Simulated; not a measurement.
# C₃H₂O: geometry at several levels

Aim: geometry at several levels, for C₃H₂O, with the cost of each level.

Program: an electronic-structure code. Level of theory: the levels named in each step. These are calculated values, not measurements.

## 1. The starting structure

Bond lengths: O1–C2 1.189 Å, C2–C3 1.431 Å, C2–C4 1.431 Å, C3–C4 1.349 Å, C3–H5 1.068 Å, C4–H6 1.067 Å. Angles: O1–C2–C3 151.9°, O1–C2–C4 151.9°, C3–C2–C4 56.2°, C2–C3–C4 61.9°, C2–C3–H5 153.3°, C4–C3–H5 144.8°, C2–C4–C3 61.9°, C2–C4–H6 153.3°, C3–C4–H6 144.8°.

Coordinates:

```xyz
6

O     1.4544   -0.1963    0.0510
C     0.2763   -0.0375    0.0095
C    -1.0636   -0.5369   -0.0508
C    -0.8843    0.7999   -0.0174
H    -1.7890   -1.3189   -0.0934
H    -1.3779    1.7464   -0.0175
```

## 2. A rough first relaxation, PBE-D4/def2-SVP

File input.yaml:

```yaml
crystal:
  periodic: [false, false, false]
  atoms:
    - { symbol: O, position_ang: [1.45436, -0.19629, 0.05096] }
    - { symbol: C, position_ang: [0.27626, -0.03754, 0.00954] }
    - { symbol: C, position_ang: [-1.06357, -0.53691, -0.05075] }
    - { symbol: C, position_ang: [-0.88428, 0.79986, -0.01744] }
    - { symbol: H, position_ang: [-1.78903, -1.31887, -0.09339] }
    - { symbol: H, position_ang: [-1.37789, 1.74638, -0.01748] }
basis:
  gaussian: { orbitals: def2-SVP }
hamiltonian:
  xc: pbe
  dispersion: d4
relax:
  f_tol: 0.03
  max_steps: 200
```

The run is started by

```bash
dft run input.yaml --threads 2 --pin off --max-ram 5120MiB --backend cpu --events-out ev --progress --plain --runs-dir out
```

Further steps of the session: Relaxation, HF/STO-3G; Relaxation, HF/6-31G*; Relaxation, LDA/def2-SVP; Relaxation, PBE-D4/def2-SVP; Relaxation, PBE0-D4/def2-TZVPP; Relaxation, MP2/def2-TZVPP.

Before running it: what results should come out? Wanted: O1–C2 at MP2/def2-TZVPP; C2–C3 at MP2/def2-TZVPP; C2–C4 at MP2/def2-TZVPP.

The runs gave:

| quantity | value |
| --- | --- |
| O1–C2 at MP2/def2-TZVPP | 1.204 Å |
| C2–C3 at MP2/def2-TZVPP | 1.434 Å |
| C2–C4 at MP2/def2-TZVPP | 1.434 Å |

The O–C distance spreads over 0.023 Å, from HF/6-31G* (shortest) to HF/STO-3G. Measured dipole moment of C3H2O: 4.39 D (NIST CCCBDB Release 22 (SRD 101), experimental dipoles). This calculation gives 4.10 D (-6.5 %). That is MP2/def2-TZVPP.

**Sources of the measured values.**

Millimetre and submillimetre rotational spectroscopy of the gas gives, for the main isotopolog in its ground vibrational state, A₀ = 32040.6859 ± 0.0005 MHz and B₀ = 7825.00076 ± 0.00005 MHz [1]. These constants, like those below, refer to Watson's S reduction, and the uncertainties are one standard deviation [1].

Millimetre spectra of samples with natural isotopic composition give B₀ = 7816.5529 ± 0.0002 MHz with ¹³C at the carbonyl carbon, 7709.4761 ± 0.0001 MHz with ¹³C at one of the CH carbons, and 7344.8771 ± 0.0003 MHz with ¹⁸O [1]. For deuterium-enriched samples, A₀, B₀ and C₀ are 28049.092 ± 0.003, 7510.3156 ± 0.0001 and 5916.1823 ± 0.0001 MHz for the singly deuterated species, and 24535.524 ± 0.001, 7254.9417 ± 0.0001 and 5591.7853 ± 0.0001 MHz for the doubly deuterated one [1].

All these constants are averaged over zero-point vibration. For the main isotopolog, the equilibrium geometry given below implies static A and B values roughly half a per cent above the measured ones, a shift that far exceeds the experimental uncertainties.

A structure fit to the rotational constants of six isotopologs, with vibrational corrections calculated by all-electron MP2, gives semi-empirical equilibrium bond lengths of 120.05 ± 0.12 pm for C=O, 142.87 ± 0.10 pm for C–C, 134.468 ± 0.004 pm for C=C and 107.85 ± 0.02 pm for C–H [1]. The ring angle at the carbonyl carbon is 56.14 ± 0.04°, and the angle between the C–C and C–H bonds at a CH carbon is 153.73 ± 0.03° [1].

This geometry can be compared directly with an optimised structure, but it is not purely experimental, and the standard deviations of the fit may not cover errors in the calculated corrections. The C=O and C–C lengths are the least certain of the four, probably because the carbonyl carbon lies near the centre of mass: ¹³C substitution there lowers B₀ by only 8.448 MHz.

The dipole moment, quoted from earlier work, is 4.39 D and lies along the a axis, which coincides with the CO bond [1].

Sources

[1] "Rotational spectroscopy of isotopic cyclopropenone, $c$-H$_2$C$_3$O, and determination of its equilibrium structure" (2021, arXiv:2102.03570)

From NIST CCCBDB Release 22 (SRD 101), experimental dipoles, for the gas of C3H2O: dipole moment 4.39 D.

Time and hardware: 5 of the runs behind this (inputs of 6 atoms) needed 1.1 to 19 s of wall time each (median 2.7 s), on 2 threads of AMD EPYC 7R13 (Zen 3). Of these: LDA/def2-SVP relaxation, 2.7 s; PBE-D4/def2-SVP relaxation, 3 s; MP2/def2-TZVPP relaxation, 19 s. This isn't a like-for-like benchmark. The hosts were shared with other jobs. The program was a development build.
